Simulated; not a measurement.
# MgNH (triplet): wave-function methods side by side at distance N1–Mg2 = 2.984 Å, 6-31G

How much of the correlation energy of MgNH (triplet) does each wave-function method recover here?

Method: 6-31G, core rule «outside noble gas», up to 6 orbitals frozen; program: unnamed code, Gaussian basis.

The runs, in order: UHF; CCSD(T) on ROHF; CCSD(T) on UHF; BCCD(T) on ROHF; CISD as a restricted active space (open shells left free, so some higher excitations enter); CCSDT(Q) on ROHF; CCSDT(Q) on UHF; CISDTQ; CCSDTQ on ROHF; CCSDTQ on UHF; CASSCF and MRCISD+Q, 4 electrons in 4 orbitals; CASSCF and NEVPT2, 4 electrons in 4 orbitals; Full CI.

29 further runs of the same task are left out: 14 for a known fault of the program, 12 that didn't finish, 3 set aside as unsound or not needed. Runs told in other sessions of the task aren't counted.

## (1) The geometry

The geometry derives from a PBE0/def2-TZVP stationary point (not a proven minimum). One bond is set to the value named and the two fragments are kept rigid.

3 atoms, charge 0, spin multiplicity 3.

Atoms are counted from 1 here; the program's logs count them from 0.

Bond lengths: N1–H3 1.011 Å.

As a file:

```xyz
3

N     0.0000    0.0000    0.6577
Mg    0.0000    0.0000   -2.3263
H     0.0000    0.0000    1.6687
```

In the tables R marks a restricted open-shell determinant and U an unrestricted one; 'pair' is the active space of 4 electrons in 4 orbitals; energies count from the table's Hartree-Fock row.

## (2) UHF

Input file in.yaml:

```yaml
crystal:
  periodic: [false, false, false]
  atoms:
    - {symbol: N, position_ang: [0.000000, 0.000000, 0.657667]}
    - {symbol: Mg, position_ang: [0.000000, 0.000000, -2.326333]}
    - {symbol: H, position_ang: [0.000000, 0.000000, 1.668667]}
basis:
  gaussian: {orbitals: 6-31G}
magnetization: {spin_polarized: true, initial_magnetization: 2}
hamiltonian: {xc: hf}
output: {orbitals: {seedname: orbitals}}
```

Run with:

```bash
> dft run in.yaml --threads 1 --pin off --events-out ev --progress --plain --max-ram 2393MiB
```

The program printed:

```text
Functional definition: HF
  name "HF"
  cite "Fock, Z. Phys. 61, 126 (1930) doi:10.1007/BF01340294"
  parent pbe
  exchange = exact_x
  correlation = 0
296 factors; integrals over basis functions are off by at most 3.7e-4 eV
mean field evaluation 1: about -6921.3081 eV, gradient 1.9e1 eV
mean field evaluation 2: about -6921.3237 eV, gradient 1.9e1 eV
mean field evaluation 4: about -6923.6166 eV, gradient 1.7e0 eV
mean field evaluation 8: about -6923.7036 eV, gradient 1.4e-1 eV
mean field evaluation 16: about -6923.8082 eV, gradient 1.4e0 eV
mean field evaluation 32: about -6926.2592 eV, gradient 1.9e-4 eV
mean field evaluation 64: about -6923.0024 eV, gradient 4.6e0 eV
mean field evaluation 96: about -6917.1305 eV, gradient 6.7e0 eV
mean field evaluation 128: about -6923.6021 eV, gradient 4.7e-1 eV
mean field evaluation 160: about -6923.7036 eV, gradient 1.6e-1 eV
mean field -6926.25919494 eV, -254.5353306269 hartree, gradient 1.5e-6 eV, S^2 2.020057; 2 other end points of the search recorded, 0 dependent functions left out
reference -6926.25919494 eV, -254.5353306269 hartree; 11, 9 occupied and 13, 15 virtual orbitals, 296 factors
Total energy: -6926.25919494 eV, -254.5353306269 hartree
```

Wall time 0.3 s (1 thread of Arm Neoverse V2, shared host).

From the report: ⟨S²⟩ of the determinant 2.020 (pure triplet: 2.00).

## (3) CCSD(T) on ROHF

Edit in.yaml of step 2 so:

```diff
@@ -8,4 +8,4 @@
   gaussian: {orbitals: 6-31G}
-magnetization: {spin_polarized: true, initial_magnetization: 2}
-hamiltonian: {xc: hf}
-output: {orbitals: {seedname: orbitals}}
+magnetization: {spin_polarized: false, initial_magnetization: 2}
+correlation: {method: ccsd_t, electrons: outside_noble_gas}
+output: {forces: true}
```

Same command.

The program printed, cut to the lines that bear on the results:

```text
Functional definition: HF
  name "HF"
  cite "Fock, Z. Phys. 61, 126 (1930) doi:10.1007/BF01340294"
  parent pbe
[...]
296 factors; integrals over basis functions are off by at most 3.7e-4 eV
[...]
mean field -6926.12446945 eV, -254.5303795564 hartree, gradient 3.1e-6 eV, S^2 2.000000; 13 other end points of the search recorded, 0 dependent functions left out
[...]
determinant -6926.12446945 eV, -254.5303795564 hartree, with singles and doubles -6929.00330700 eV, -254.6361748852 hartree
determinant -6923.61144221 eV, -254.4380275089 hartree, with singles and doubles -6926.75387473 eV, -254.5535097738 hartree
determinant -6921.72076477 eV, -254.3685463944 hartree, with singles and doubles -6924.21705637 eV, -254.4602834189 hartree
determinant -6919.63367275 eV, -254.2918471774 hartree, with singles and doubles -6922.97338647 eV, -254.4145793930 hartree
determinant -6919.52357729 eV, -254.2878012437 hartree, with singles and doubles -6922.69848743 eV, -254.4044770395 hartree
6 core orbitals not correlated: weight in the atoms' cores, before any rotation towards them, 1.000 or more for the frozen orbitals, at most 0.000 for the correlated occupied ones
reference -6926.12446945 eV, -254.5303795564 hartree; 5, 3 occupied and 13, 15 virtual orbitals, 296 factors
second order -2.05542391 eV of doubles, -0.07141499 eV of singles
cycle   1  -2.87869613 eV  change    1.4e-4 eV  update   7.7e-4
[...]
cycle  10  -2.87909246 eV  change   -2.4e-6 eV  update   9.4e-7
perturbative correction -0.02001000 eV, -0.0007353539 hartree
[...]
Total energy: -6929.02357191 eV, -254.6369196067 hartree
Atom 0 at     0.000000     0.000000     0.657667 Å, force     0.000000    -0.000000    -1.744459 eV/Å
Atom 1 at     0.000000     0.000000    -2.326333 Å, force    -0.000000    -0.000000    -0.165977 eV/Å
Atom 2 at     0.000000     0.000000     1.668667 Å, force    -0.000000     0.000000     1.910436 eV/Å
Dipole moment:     0.000000     0.000000     0.762488 e Å
```

It took 1.2 s on 1 thread of Arm Neoverse V2, shared host.

From the report: correlation -2.8991 eV; T1 0.020; largest double amplitude 0.12.

## (4) CCSD(T) on UHF

Edit in.yaml of step 3 so:

```diff
@@ -8,3 +8,3 @@
   gaussian: {orbitals: 6-31G}
-magnetization: {spin_polarized: false, initial_magnetization: 2}
+magnetization: {spin_polarized: true, initial_magnetization: 2}
 correlation: {method: ccsd_t, electrons: outside_noble_gas}
```

Same command.

The program printed, cut to the lines that bear on the results:

```text
Functional definition: HF
  name "HF"
  cite "Fock, Z. Phys. 61, 126 (1930) doi:10.1007/BF01340294"
  parent pbe
[...]
296 factors; integrals over basis functions are off by at most 3.7e-4 eV
[...]
mean field -6926.25919494 eV, -254.5353306269 hartree, gradient 3.9e-8 eV, S^2 2.020057; 14 other end points of the search recorded, 0 dependent functions left out
determinant -6926.25919494 eV, -254.5353306269 hartree, with singles and doubles -6929.00425705 eV, -254.6362097987 hartree
determinant -6923.78285912 eV, -254.4443269643 hartree, with singles and doubles -6926.52680315 eV, -254.5451650472 hartree
determinant -6923.70495805 eV, -254.4414641527 hartree, with singles and doubles -6926.75971753 eV, -254.5537244930 hartree
determinant -6923.69581957 eV, -254.4411283197 hartree, with singles and doubles -6926.87106130 eV, -254.5578163010 hartree
[...]
6 core orbitals not correlated: weight in the atoms' cores, before any rotation towards them, 1.000 or more for the frozen orbitals, at most 0.000 for the correlated occupied ones
reference -6926.25919494 eV, -254.5353306269 hartree; 5, 3 occupied and 13, 15 virtual orbitals, 296 factors
second order -2.02791968 eV of doubles, -0.00000000 eV of singles
cycle   1  -2.74479297 eV  change    2.7e-4 eV  update   8.1e-4
[...]
cycle  15  -2.74507707 eV  change   -1.1e-8 eV  update   3.6e-8
perturbative correction -0.02009042 eV, -0.0007383094 hartree
[...]
Total energy: -6929.02436243 eV, -254.6369486578 hartree
Atom 0 at     0.000000     0.000000     0.657667 Å, force    -0.000000     0.000000    -1.744150 eV/Å
Atom 1 at     0.000000     0.000000    -2.326333 Å, force    -0.000000    -0.000000    -0.166018 eV/Å
Atom 2 at     0.000000     0.000000     1.668667 Å, force     0.000000    -0.000000     1.910168 eV/Å
Dipole moment:     0.000000     0.000000     0.762486 e Å
```

It took 1.4 s on 1 thread of Arm Neoverse V2, shared host.

From the report: ⟨S²⟩ of the determinant 2.020 (pure triplet: 2.00); correlation -2.7652 eV; T1 0.013; largest double amplitude 0.12.

## (5) BCCD(T) on ROHF

Edit in.yaml of step 4 so:

```diff
@@ -8,4 +8,3 @@
   gaussian: {orbitals: 6-31G}
-magnetization: {spin_polarized: true, initial_magnetization: 2}
-correlation: {method: ccsd_t, electrons: outside_noble_gas}
-output: {forces: true}
+magnetization: {spin_polarized: false, initial_magnetization: 2}
+correlation: {method: bccd_t, electrons: outside_noble_gas}
```

The command is unchanged.

The program printed, cut to the lines that bear on the results:

```text
Functional definition: HF
  name "HF"
  cite "Fock, Z. Phys. 61, 126 (1930) doi:10.1007/BF01340294"
  parent pbe
[...]
296 factors; integrals over basis functions are off by at most 3.7e-4 eV
[...]
mean field -6926.12446945 eV, -254.5303795564 hartree, gradient 3.1e-6 eV, S^2 2.000000; 13 other end points of the search recorded, 0 dependent functions left out
[...]
determinant -6926.12446945 eV, -254.5303795564 hartree, with singles and doubles -6929.00330700 eV, -254.6361748852 hartree
determinant -6923.61144221 eV, -254.4380275089 hartree, with singles and doubles -6926.75387473 eV, -254.5535097738 hartree
determinant -6921.72076477 eV, -254.3685463944 hartree, with singles and doubles -6924.21705637 eV, -254.4602834189 hartree
determinant -6919.63367275 eV, -254.2918471774 hartree, with singles and doubles -6922.97338647 eV, -254.4145793930 hartree
determinant -6919.52357729 eV, -254.2878012437 hartree, with singles and doubles -6922.69848743 eV, -254.4044770395 hartree
6 core orbitals not correlated: weight in the atoms' cores, before any rotation towards them, 1.000 or more for the frozen orbitals, at most 0.000 for the correlated occupied ones
reference -6926.12446945 eV, -254.5303795564 hartree; 5, 3 occupied and 13, 15 virtual orbitals, 296 factors
second order -2.05542391 eV of doubles, -0.07141499 eV of singles
cycle   1  -2.87902238 eV  change   -1.8e-4 eV  update   3.9e-3
[...]
cycle  10  -2.87707931 eV  change   -2.4e-6 eV  update   3.7e-6
perturbative correction -0.02176933 eV, -0.0008000080 hartree
Total energy: -6929.02331809 eV, -254.6369102790 hartree
```

Wall time 1.1 s (1 thread of Arm Neoverse V2, shared host).

From the report: correlation -2.8988 eV; largest double amplitude 0.12.

## (6) CISD as a restricted active space (open shells left free, so some higher excitations enter)

Edit in.yaml of step 5 so:

```diff
@@ -9,2 +9,2 @@
 magnetization: {spin_polarized: false, initial_magnetization: 2}
-correlation: {method: bccd_t, electrons: outside_noble_gas}
+correlation: {active_space: {ras: {orbitals: [3, 2, 13], electrons: 8, max_holes: 2, max_particles: 2}, fixed_orbitals: true}}
```

Launched as before.

The program printed, cut to the lines that bear on the results:

```text
Functional definition: HF
  name "HF"
  cite "Fock, Z. Phys. 61, 126 (1930) doi:10.1007/BF01340294"
  parent pbe
[...]
296 factors; integrals over basis functions are off by at most 3.7e-4 eV
[...]
mean field -6926.12446945 eV, -254.5303795564 hartree, gradient 3.1e-6 eV, S^2 2.000000; 13 other end points of the search recorded, 0 dependent functions left out
reference -6926.12446945 eV, -254.5303795564 hartree; 11, 9 occupied and 13, 15 virtual orbitals, 296 factors
state -6928.82492842 eV, -254.6296195933 hartree
Total energy: -6928.82492842 eV, -254.6296195933 hartree
```

It took 0.93 s on 1 thread of Arm Neoverse V2, shared host.

From the report: 3,908 determinants.

## (7) CCSDT(Q) on ROHF

Edit in.yaml of step 6 so:

```diff
@@ -9,2 +9,2 @@
 magnetization: {spin_polarized: false, initial_magnetization: 2}
-correlation: {active_space: {ras: {orbitals: [3, 2, 13], electrons: 8, max_holes: 2, max_particles: 2}, fixed_orbitals: true}}
+correlation: {method: ccsdt_q, electrons: outside_noble_gas}
```

Launched as before.

The program printed, cut to the lines that bear on the results:

```text
Functional definition: HF
  name "HF"
  cite "Fock, Z. Phys. 61, 126 (1930) doi:10.1007/BF01340294"
  parent pbe
[...]
495 factors; integrals over basis functions are off by at most 1.8e-7 eV
[...]
mean field -6926.12446144 eV, -254.5303792620 hartree, gradient 3.1e-6 eV, S^2 2.000000; 13 other end points of the search recorded, 0 dependent functions left out
[...]
determinant -6926.12446144 eV, -254.5303792620 hartree, with singles and doubles -6929.00331157 eV, -254.6361750530 hartree
determinant -6923.61144068 eV, -254.4380274528 hartree, with singles and doubles -6926.75387834 eV, -254.5535099065 hartree
determinant -6921.72080248 eV, -254.3685477803 hartree, with singles and doubles -6924.21710824 eV, -254.4602853249 hartree
determinant -6919.63373863 eV, -254.2918495985 hartree, with singles and doubles -6922.97345253 eV, -254.4145818205 hartree
determinant -6919.52365742 eV, -254.2878041887 hartree, with singles and doubles -6922.69856766 eV, -254.4044799880 hartree
6 core orbitals not correlated: weight in the atoms' cores, before any rotation towards them, 1.000 or more for the frozen orbitals, at most 0.000 for the correlated occupied ones
reference -6926.12446144 eV, -254.5303792620 hartree; 5, 3 occupied and 13, 15 virtual orbitals, 495 factors
second order -2.05546006 eV of doubles, -0.07141433 eV of singles
cycle   1  -2.60114371 eV  change   -4.7e-1 eV  update   8.1e-2
[...]
cycle  19  -2.90450369 eV  change   -6.6e-7 eV  update   4.6e-7
perturbative correction -0.00253293 eV, -0.0000930835 hartree
Total energy: -6929.03149806 eV, -254.6372108874 hartree
```

Wall time 2.9 s (1 thread of Arm Neoverse V2, shared host).

From the report: correlation -2.9070 eV; T1 0.020; largest double amplitude 0.12.

## (8) CCSDT(Q) on UHF

Edit in.yaml of step 7 so:

```diff
@@ -8,3 +8,3 @@
   gaussian: {orbitals: 6-31G}
-magnetization: {spin_polarized: false, initial_magnetization: 2}
+magnetization: {spin_polarized: true, initial_magnetization: 2}
 correlation: {method: ccsdt_q, electrons: outside_noble_gas}
```

Launched as before.

The program printed, cut to the lines that bear on the results:

```text
Functional definition: HF
  name "HF"
  cite "Fock, Z. Phys. 61, 126 (1930) doi:10.1007/BF01340294"
  parent pbe
[...]
495 factors; integrals over basis functions are off by at most 1.8e-7 eV
[...]
mean field -6926.25918671 eV, -254.5353303245 hartree, gradient 2.3e-8 eV, S^2 2.020060; 13 other end points of the search recorded, 0 dependent functions left out
determinant -6926.25918671 eV, -254.5353303245 hartree, with singles and doubles -6929.00426151 eV, -254.6362099626 hartree
determinant -6923.78288323 eV, -254.4443278502 hartree, with singles and doubles -6926.52685436 eV, -254.5451669292 hartree
determinant -6923.70495750 eV, -254.4414641323 hartree, with singles and doubles -6926.75972116 eV, -254.5537246264 hartree
determinant -6923.69581865 eV, -254.4411282858 hartree, with singles and doubles -6926.87107822 eV, -254.5578169228 hartree
determinant -6923.61902725 eV, -254.4383062540 hartree, with singles and doubles -6926.14465986 eV, -254.5311215402 hartree
determinant -6923.39657089 eV, -254.4301311334 hartree, with singles and doubles -6926.68737292 eV, -254.5510658776 hartree
determinant -6922.79580814 eV, -254.4080535097 hartree, with singles and doubles -6925.21868934 eV, -254.4970927513 hartree
6 core orbitals not correlated: weight in the atoms' cores, before any rotation towards them, 1.000 or more for the frozen orbitals, at most 0.000 for the correlated occupied ones
reference -6926.25918671 eV, -254.5353303245 hartree; 5, 3 occupied and 13, 15 virtual orbitals, 495 factors
second order -2.02795352 eV of doubles, -0.00000000 eV of singles
cycle   1  -2.47115860 eV  change   -4.4e-1 eV  update   7.9e-2
[...]
cycle  20  -2.77072579 eV  change   -3.3e-7 eV  update   3.3e-7
perturbative correction -0.00255708 eV, -0.0000939708 hartree
Total energy: -6929.03246958 eV, -254.6372465902 hartree
```

It took 2.9 s on 1 thread of Arm Neoverse V2, shared host.

From the report: ⟨S²⟩ of the determinant 2.020 (pure triplet: 2.00); correlation -2.7733 eV; T1 0.013; largest double amplitude 0.12.

## (9) CISDTQ

Edit in.yaml of step 8 so:

```diff
@@ -8,3 +8,3 @@
   gaussian: {orbitals: 6-31G}
-magnetization: {spin_polarized: true, initial_magnetization: 2}
-correlation: {method: ccsdt_q, electrons: outside_noble_gas}
+magnetization: {spin_polarized: false, initial_magnetization: 2}
+correlation: {active_space: {ras: {orbitals: [3, 2, 13], electrons: 8, max_holes: 4, max_particles: 4}, fixed_orbitals: true}}
```

The command is unchanged.

The program printed, cut to the lines that bear on the results:

```text
Functional definition: HF
  name "HF"
  cite "Fock, Z. Phys. 61, 126 (1930) doi:10.1007/BF01340294"
  parent pbe
[...]
296 factors; integrals over basis functions are off by at most 3.7e-4 eV
[...]
mean field -6926.12446945 eV, -254.5303795564 hartree, gradient 3.1e-6 eV, S^2 2.000000; 13 other end points of the search recorded, 0 dependent functions left out
reference -6926.12446945 eV, -254.5303795564 hartree; 11, 9 occupied and 13, 15 virtual orbitals, 296 factors
state -6929.02702413 eV, -254.6370464735 hartree
Total energy: -6929.02702413 eV, -254.6370464735 hartree
```

Wall time 5.5 s (1 thread of Arm Neoverse V2, shared host).

From the report: 276,300 determinants.

## (10) CCSDTQ on ROHF

Edit in.yaml of step 9 so:

```diff
@@ -9,2 +9,2 @@
 magnetization: {spin_polarized: false, initial_magnetization: 2}
-correlation: {active_space: {ras: {orbitals: [3, 2, 13], electrons: 8, max_holes: 4, max_particles: 4}, fixed_orbitals: true}}
+correlation: {method: ccsdtq, electrons: outside_noble_gas}
```

The command is unchanged.

The program printed, cut to the lines that bear on the results:

```text
Functional definition: HF
  name "HF"
  cite "Fock, Z. Phys. 61, 126 (1930) doi:10.1007/BF01340294"
  parent pbe
[...]
495 factors; integrals over basis functions are off by at most 1.8e-7 eV
[...]
mean field -6926.12446144 eV, -254.5303792620 hartree, gradient 3.1e-6 eV, S^2 2.000000; 13 other end points of the search recorded, 0 dependent functions left out
[...]
determinant -6926.12446144 eV, -254.5303792620 hartree, with singles and doubles -6929.00331157 eV, -254.6361750530 hartree
determinant -6923.61144068 eV, -254.4380274528 hartree, with singles and doubles -6926.75387834 eV, -254.5535099065 hartree
determinant -6921.72080248 eV, -254.3685477803 hartree, with singles and doubles -6924.21710824 eV, -254.4602853249 hartree
determinant -6919.63373863 eV, -254.2918495985 hartree, with singles and doubles -6922.97345253 eV, -254.4145818205 hartree
determinant -6919.52365742 eV, -254.2878041887 hartree, with singles and doubles -6922.69856766 eV, -254.4044799880 hartree
6 core orbitals not correlated: weight in the atoms' cores, before any rotation towards them, 1.000 or more for the frozen orbitals, at most 0.000 for the correlated occupied ones
reference -6926.12446144 eV, -254.5303792620 hartree; 5, 3 occupied and 13, 15 virtual orbitals, 495 factors
second order -2.05546006 eV of doubles, -0.07141433 eV of singles
cycle   1  -2.60114371 eV  change   -4.7e-1 eV  update   8.1e-2
[...]
cycle  22  -2.90752168 eV  change   -1.7e-7 eV  update   7.7e-7
Total energy: -6929.03198312 eV, -254.6372287131 hartree
```

It took 20 s on 1 thread of Arm Neoverse V2, shared host.

From the report: correlation -2.9075 eV; T1 0.020; largest double amplitude 0.12.

## (11) CCSDTQ on UHF

Edit in.yaml of step 10 so:

```diff
@@ -8,3 +8,3 @@
   gaussian: {orbitals: 6-31G}
-magnetization: {spin_polarized: false, initial_magnetization: 2}
+magnetization: {spin_polarized: true, initial_magnetization: 2}
 correlation: {method: ccsdtq, electrons: outside_noble_gas}
```

Launched as before.

The program printed, cut to the lines that bear on the results:

```text
Functional definition: HF
  name "HF"
  cite "Fock, Z. Phys. 61, 126 (1930) doi:10.1007/BF01340294"
  parent pbe
[...]
495 factors; integrals over basis functions are off by at most 1.8e-7 eV
[...]
mean field -6926.25918671 eV, -254.5353303245 hartree, gradient 2.3e-8 eV, S^2 2.020060; 13 other end points of the search recorded, 0 dependent functions left out
determinant -6926.25918671 eV, -254.5353303245 hartree, with singles and doubles -6929.00426151 eV, -254.6362099626 hartree
determinant -6923.78288323 eV, -254.4443278502 hartree, with singles and doubles -6926.52685436 eV, -254.5451669292 hartree
determinant -6923.70495750 eV, -254.4414641323 hartree, with singles and doubles -6926.75972116 eV, -254.5537246264 hartree
determinant -6923.69581865 eV, -254.4411282858 hartree, with singles and doubles -6926.87107822 eV, -254.5578169228 hartree
determinant -6923.61902725 eV, -254.4383062540 hartree, with singles and doubles -6926.14465986 eV, -254.5311215402 hartree
determinant -6923.39657089 eV, -254.4301311334 hartree, with singles and doubles -6926.68737292 eV, -254.5510658776 hartree
determinant -6922.79580814 eV, -254.4080535097 hartree, with singles and doubles -6925.21868934 eV, -254.4970927513 hartree
6 core orbitals not correlated: weight in the atoms' cores, before any rotation towards them, 1.000 or more for the frozen orbitals, at most 0.000 for the correlated occupied ones
reference -6926.25918671 eV, -254.5353303245 hartree; 5, 3 occupied and 13, 15 virtual orbitals, 495 factors
second order -2.02795352 eV of doubles, -0.00000000 eV of singles
cycle   1  -2.47115860 eV  change   -4.4e-1 eV  update   7.9e-2
[...]
cycle  22  -2.77375063 eV  change   -2.2e-7 eV  update   8.8e-7
Total energy: -6929.03293734 eV, -254.6372637800 hartree
```

Wall time 20 s (1 thread of Arm Neoverse V2, shared host).

From the report: ⟨S²⟩ of the determinant 2.020 (pure triplet: 2.00); correlation -2.7738 eV; T1 0.013; largest double amplitude 0.12.

[end of part 1 of 2]
